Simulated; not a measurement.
# C3H9O+: one molecule under many settings

Aim: run C3H9O+ under a spread of inputs, and see what each costs and gives.

Method: the settings change from run to run; program: unnamed code, Gaussian basis.

## 1. The molecule

The geometry comes from an earlier relaxation with PBE0-D4 in a triple-zeta def2 set; it is a stationary point, not always the lowest conformer.

SMILES `C[O+](C)C`, 13 atoms, charge 1, spin multiplicity 1.

Atoms are counted from 1 here; the program's logs count them from 0.

Bond lengths: C1–O2 1.464 Å, C1–H5 1.087 Å, C1–H6 1.087 Å, C1–H7 1.090 Å, O2–C3 1.464 Å, O2–C4 1.464 Å, C3–H8 1.087 Å, C3–H9 1.090 Å, C3–H10 1.087 Å, C4–H11 1.087 Å, C4–H12 1.087 Å, C4–H13 1.090 Å. Angles: O2–C1–H5 106.5°, O2–C1–H6 106.5°, O2–C1–H7 109.1°, H5–C1–H6 110.8°, H5–C1–H7 111.9°, H6–C1–H7 111.9°, C1–O2–C3 113.9°, C1–O2–C4 113.8°, C3–O2–C4 113.9°, O2–C3–H8 106.5°, O2–C3–H9 109.1°, O2–C3–H10 106.5°, H8–C3–H9 111.9°, H8–C3–H10 110.8°, H9–C3–H10 111.9°, O2–C4–H11 106.5°, O2–C4–H12 106.5°, O2–C4–H13 109.1° and more.

## 2. wB97X-V/cc-pVDZ

Set apart from the defaults: the search for lower states set to light.

The input, in.yaml:

```yaml
crystal:
  periodic: [false, false, false]
  atoms:
    - {symbol: C, position_ang: [-0.494743, 1.015485, -0.855295]}
    - {symbol: O, position_ang: [-0.350697, -0.022162, 0.167625]}
    - {symbol: C, position_ang: [0.557343, 0.342247, 1.256911]}
    - {symbol: C, position_ang: [-0.115553, -1.361088, -0.376290]}
    - {symbol: H, position_ang: [-1.282258, 0.680502, -1.524852]}
    - {symbol: H, position_ang: [-0.790362, 1.922213, -0.334576]}
    - {symbol: H, position_ang: [0.455934, 1.137450, -1.375369]}
    - {symbol: H, position_ang: [0.198736, 1.288343, 1.653145]}
    - {symbol: H, position_ang: [1.570912, 0.424866, 0.863222]}
    - {symbol: H, position_ang: [0.475525, -0.444335, 2.002088]}
    - {symbol: H, position_ang: [-0.924499, -1.555926, -1.075105]}
    - {symbol: H, position_ang: [-0.158574, -2.047172, 0.465215]}
    - {symbol: H, position_ang: [0.858235, -1.380423, -0.866698]}
basis:
  gaussian: {orbitals: cc-pVDZ}
total_charge: 1
hamiltonian: {xc: {name: wB97X-V}}
scf: {lower_state_search: light}
```

Started as:

```sh
> dft run in.yaml --threads 2 --pin off --events-out ev --progress --plain --max-ram 32768MiB --backend cpu
```

The program printed:

```text
Functional definition: wB97X-V
  name "wB97X-V"
  cite "Mardirossian & Head-Gordon, Phys. Chem. Chem. Phys. 16, 9904 (2014) doi:10.1039/C3CP54374A"
  cite "Becke, J. Chem. Phys. 107, 8554 (1997) doi:10.1063/1.475007"
  cite "Vydrov & Van Voorhis, J. Chem. Phys. 133, 244103 (2010) doi:10.1063/1.3521275"
  parameter omega = 0.3/bohr
  parameter cx = 0.167
  parameter cx1 = 0.603
  parameter cx2 = 1.194
  parameter css0 = 0.556
  parameter css1 = -0.257
  parameter cos0 = 1.219
  parameter cos1 = -1.850
  parameter b = 6.0
  parameter c = 0.01
  exchange = spin_sum(e_x_unif_sr(omega)*poly(b97_u_x, 1 - cx, cx1, cx2)) + cx*exact_x_sr(omega) + exact_x_lr(omega)
  correlation = spin_sum(e_c_pw_same_spin*poly(b97_u_same, css0, css1))
      + integral(e_c_pw_opposite_spin*poly(b97_u_opposite, cos0, cos1)) + vv10(b, c)
1197 factors; their error is unknown
322 factors; integrals over basis functions are off by at most 5.0e-6 eV
mean field evaluation 1: about -5291.6495 eV, gradient 4.1e1 eV
mean field evaluation 2: about -5293.4321 eV, gradient 3.1e1 eV
mean field evaluation 4: about -5295.2698 eV, gradient 1.3e0 eV
mean field evaluation 8: about -5295.2533 eV, gradient 1.6e-1 eV
mean field evaluation 16: about -5295.2534 eV, gradient 1.2e-5 eV
mean field -5295.25335930 eV, -194.5969717027 hartree, gradient 1.2e-5 eV, S^2 0.000000; 0 other end points of the search recorded, 0 dependent functions left out
reference -5295.25335775 eV, -194.5969716456 hartree; 17, 17 occupied and 84, 84 virtual orbitals, 1197 factors
Total energy: -5295.25335775 eV, -194.5969716456 hartree
```

Run time: 11 s. Hardware: 2 threads, shared host.

## 3. B2PLYP/STO-3G

Options: atoms shaken by 0.08 Å.

The input, in.yaml:

```yaml
crystal:
  periodic: [false, false, false]
  atoms:
    - {symbol: C, position_ang: [-0.466591, 0.957171, -0.934170]}
    - {symbol: O, position_ang: [-0.445797, -0.210225, 0.235607]}
    - {symbol: C, position_ang: [0.413951, 0.315093, 1.217576]}
    - {symbol: C, position_ang: [-0.227890, -1.351035, -0.397868]}
    - {symbol: H, position_ang: [-1.288241, 0.595426, -1.652714]}
    - {symbol: H, position_ang: [-0.787210, 1.993668, -0.232683]}
    - {symbol: H, position_ang: [0.388126, 1.213016, -1.349645]}
    - {symbol: H, position_ang: [0.200777, 1.254543, 1.701878]}
    - {symbol: H, position_ang: [1.477699, 0.490467, 0.812647]}
    - {symbol: H, position_ang: [0.577328, -0.399788, 1.956014]}
    - {symbol: H, position_ang: [-0.848858, -1.609473, -1.120236]}
    - {symbol: H, position_ang: [-0.105002, -2.126438, 0.561916]}
    - {symbol: H, position_ang: [0.857482, -1.423980, -0.811428]}
basis:
  gaussian: {orbitals: STO-3G}
total_charge: 1
hamiltonian: {xc: {name: B2PLYP}}
```

Same command.

The program printed (excerpt; [...] marks lines left out):

```text
Functional definition: B2PLYP
  name "B2PLYP"
  cite "Grimme, J. Chem. Phys. 124, 034108 (2006) doi:10.1063/1.2148954"
  cite "Becke, Phys. Rev. A 38, 3098 (1988) doi:10.1103/PhysRevA.38.3098"
  cite "Lee, Yang & Parr, Phys. Rev. B 37, 785 (1988) doi:10.1103/PhysRevB.37.785"
[...]
410 factors; integrals over basis functions are off by at most 3.9e-5 eV
[...]
mean field -5217.58065824 eV, -191.7425525872 hartree, gradient 9.3e-6 eV, S^2 0.000000; 0 other end points of the search recorded, 0 dependent functions left out
4 core orbitals not correlated: weight in the atoms' cores, before any rotation towards them, 1.000 or more for the frozen orbitals, at most 0.000 for the correlated occupied ones
reference -5217.58078673 eV, -191.7425573090 hartree; 13, 13 occupied and 12, 12 virtual orbitals, 410 factors
second order -7.54228728 eV of doubles, -0.00000000 eV of singles
Total energy: -5219.61720429 eV, -191.8173942742 hartree
```

It took 1.2 s on 2 threads, shared host.

## 4. rPW86-PBE/6-31++G**

Set apart from the defaults: charge 0, multiplicity 2, coordinates scaled by 1.12, a grid of angular degree 23, rVV10 dispersion.

The input, in.yaml:

```yaml
crystal:
  periodic: [false, false, false]
  atoms:
    - {symbol: C, position_ang: [-0.554112, 1.137343, -0.957930]}
    - {symbol: O, position_ang: [-0.392780, -0.024822, 0.187739]}
    - {symbol: C, position_ang: [0.624225, 0.383317, 1.407740]}
    - {symbol: C, position_ang: [-0.129420, -1.524418, -0.421444]}
    - {symbol: H, position_ang: [-1.436129, 0.762163, -1.707835]}
    - {symbol: H, position_ang: [-0.885206, 2.152878, -0.374725]}
    - {symbol: H, position_ang: [0.510646, 1.273944, -1.540413]}
    - {symbol: H, position_ang: [0.222584, 1.442944, 1.851522]}
    - {symbol: H, position_ang: [1.759421, 0.475850, 0.966808]}
    - {symbol: H, position_ang: [0.532588, -0.497655, 2.242339]}
    - {symbol: H, position_ang: [-1.035439, -1.742637, -1.204118]}
    - {symbol: H, position_ang: [-0.177603, -2.292833, 0.521041]}
    - {symbol: H, position_ang: [0.961224, -1.546074, -0.970702]}
basis:
  gaussian: {orbitals: "6-31++G**", final_grid: {core_spheres: 8, valence_spheres: 7, degree: 23}}
magnetization: {spin_polarized: true, initial_magnetization: 1}
hamiltonian: {xc: {name: rPW86-PBE}, dispersion: rvv10}
output: {forces: true}
```

The command is unchanged.

The program printed (excerpt; [...] marks lines left out):

```text
Functional definition: rPW86-PBE+rVV10
  name "rPW86-PBE+rVV10"
  cite "Murray, Lee & Langreth, J. Chem. Theory Comput. 5, 2754 (2009) doi:10.1021/ct900365q"
  cite "Perdew, Burke & Ernzerhof, Phys. Rev. Lett. 77, 3865 (1996) doi:10.1103/PhysRevLett.77.3865"
  cite "Vydrov & Van Voorhis, J. Chem. Phys. 133, 244103 (2010) doi:10.1063/1.3521275"
  cite "Sabatini, Gorni & de Gironcoli, Phys. Rev. B 87, 041108(R) (2013) doi:10.1103/PhysRevB.87.041108"
  parent "pbe"
[...]
1306 factors; their error is unknown
[...]
mean field -5307.21472478 eV, -195.0365437765 hartree, gradient 4.0e-5 eV, S^2 0.752410; 3 other end points of the search recorded, 0 dependent functions left out
[...]
reference -5307.21490985 eV, -195.0365505774 hartree; 18, 17 occupied and 112, 113 virtual orbitals, 1306 factors
Total energy: -5307.21490985 eV, -195.0365505774 hartree
[...]
Atom 3 at    -0.129420    -1.524418    -0.421444 Å, force     0.160858    -2.693497    -0.934906 eV/Å
Atom 4 at    -1.436129     0.762163    -1.707835 Å, force     2.142220     0.887118     1.790441 eV/Å
Atom 5 at    -0.885206     2.152878    -0.374725 Å, force     0.824542    -2.439010    -1.397555 eV/Å
Atom 6 at     0.510646     1.273944    -1.540413 Å, force    -2.508008    -0.366065     1.418223 eV/Å
Atom 7 at     0.222584     1.442944     1.851522 Å, force     0.981082    -2.537729    -1.091219 eV/Å
Atom 8 at     1.759421     0.475850     0.966808 Å, force    -2.716396    -0.230207     0.995921 eV/Å
Atom 9 at     0.532588    -0.497655     2.242339 Å, force     0.239203     2.104191    -2.025037 eV/Å
Atom 10 at    -1.035439    -1.742637    -1.204118 Å, force     2.196459     0.541588     1.864320 eV/Å
Atom 11 at    -0.177603    -2.292833     0.521041 Å, force     0.143968     1.856720    -2.262143 eV/Å
Atom 12 at     0.961224    -1.546074    -0.970702 Å, force    -2.584824     0.106150     1.315683 eV/Å
Dipole moment:     0.066280     0.004409    -0.031931 e Å
```

Wall time 13 s (2 threads, shared host).

Largest force 2.931 eV/Å, dipole 0.35 D, ⟨S²⟩ 0.752.

## 5. r2SCAN/cc-pVDZ

This run has multiplicity 3, high accuracy.

The input, in.yaml:

```yaml
crystal:
  periodic: [false, false, false]
  atoms:
    - {symbol: C, position_ang: [-0.494743, 1.015485, -0.855295]}
    - {symbol: O, position_ang: [-0.350697, -0.022162, 0.167625]}
    - {symbol: C, position_ang: [0.557343, 0.342247, 1.256911]}
    - {symbol: C, position_ang: [-0.115553, -1.361088, -0.376290]}
    - {symbol: H, position_ang: [-1.282258, 0.680502, -1.524852]}
    - {symbol: H, position_ang: [-0.790362, 1.922213, -0.334576]}
    - {symbol: H, position_ang: [0.455934, 1.137450, -1.375369]}
    - {symbol: H, position_ang: [0.198736, 1.288343, 1.653145]}
    - {symbol: H, position_ang: [1.570912, 0.424866, 0.863222]}
    - {symbol: H, position_ang: [0.475525, -0.444335, 2.002088]}
    - {symbol: H, position_ang: [-0.924499, -1.555926, -1.075105]}
    - {symbol: H, position_ang: [-0.158574, -2.047172, 0.465215]}
    - {symbol: H, position_ang: [0.858235, -1.380423, -0.866698]}
basis:
  gaussian: {orbitals: cc-pVDZ}
total_charge: 1
magnetization: {spin_polarized: true, initial_magnetization: 2}
hamiltonian: {xc: {name: r2SCAN}}
accuracy: high
output: {forces: true}
```

The command is unchanged.

The program printed (excerpt; [...] marks lines left out):

```text
Functional definition: r2SCAN
  name "r2SCAN"
  cite "Furness, Kaplan, Ning, Perdew & Sun, J. Phys. Chem. Lett. 11, 8208 (2020) doi:10.1021/acs.jpclett.0c02405"
  cite "Furness, Kaplan, Ning, Perdew & Sun, J. Phys. Chem. Lett. 11, 9248 (2020) doi:10.1021/acs.jpclett.0c03077"
  parent r2scan
[...]
2538 factors; integrals over basis functions are off by at most 3.5e-9 eV
[...]
mean field -5285.67857779 eV, -194.2451049723 hartree, gradient 2.4e-8 eV, S^2 2.004552; 1 other end points of the search recorded, 0 dependent functions left out
[...]
reference -5285.67857978 eV, -194.2451050451 hartree; 18, 16 occupied and 83, 85 virtual orbitals, 2538 factors
Total energy: -5285.67857978 eV, -194.2451050451 hartree
Atom 0 at    -0.494743     1.015485    -0.855295 Å, force    -2.968829     3.373450    -2.291416 eV/Å
[...]
Atom 3 at    -0.115553    -1.361088    -0.376290 Å, force    -1.680882    -4.708887    -0.666683 eV/Å
Atom 4 at    -1.282258     0.680502    -1.524852 Å, force    -0.046533    -0.172021    -0.387563 eV/Å
Atom 5 at    -0.790362     1.922213    -0.334576 Å, force     0.167445     0.368285     0.131699 eV/Å
Atom 6 at     0.455934     1.137450    -1.375369 Å, force     0.751915    -0.211572    -0.091361 eV/Å
Atom 7 at     0.198736     1.288343     1.653145 Å, force     0.095442     0.415158    -0.012716 eV/Å
Atom 8 at     1.570912     0.424866     0.863222 Å, force     0.492741    -0.043990    -0.611242 eV/Å
Atom 9 at     0.475525    -0.444335     2.002088 Å, force     0.215813    -0.339821     0.139161 eV/Å
Atom 10 at    -0.924499    -1.555926    -1.075105 Å, force    -0.071991    -0.009178    -0.419219 eV/Å
Atom 11 at    -0.158574    -2.047172     0.465215 Å, force     0.262026    -0.223730     0.251508 eV/Å
Atom 12 at     0.858235    -1.380423    -0.866698 Å, force     0.659235     0.375008    -0.207255 eV/Å
Dipole moment:     0.157039     0.009918    -0.075089 e Å
```

It took 39 s on 2 threads, shared host.

Largest force 5.045 eV/Å, ⟨S²⟩ 2.005.

(Part 1 of 2 ends here.)
